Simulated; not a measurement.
**Rock-salt RbCl**

Computed with r²SCAN0 (PAW).

Run with plane-wave cutoff 520 eV, 8×8×8 k mesh, Fermi–Dirac smearing 0.01 eV, scalar-relativistic PAW data made under PBE.

Cell (measured lattice):

```yaml
crystal:
  lattice:
    - [0.00000, 3.29490, 3.29490]
    - [3.29490, 0.00000, 3.29490]
    - [3.29490, 3.29490, 0.00000]
  atoms:
    - { symbol: Rb, position: [0.00000, 0.00000, 0.00000] }
    - { symbol: Cl, position: [0.50000, 0.50000, 0.50000] }
```

band gap: 7.32 eV (on the SCF k mesh)

Measured, for comparison: band gap 8.5 eV (temperature not stated, no zero-point or thermal correction, our sources range from 8.29 to 8.50; as tabulated in Aguado et al. (1998), arXiv:cond-mat/9809176).

Note: cell and atoms aren't relaxed at this level.

Spin–orbit coupling is not included.

The computed numbers hold no vibrational or temperature effects.

Cost on a shared machine: about 4 core-minutes (a rough figure).
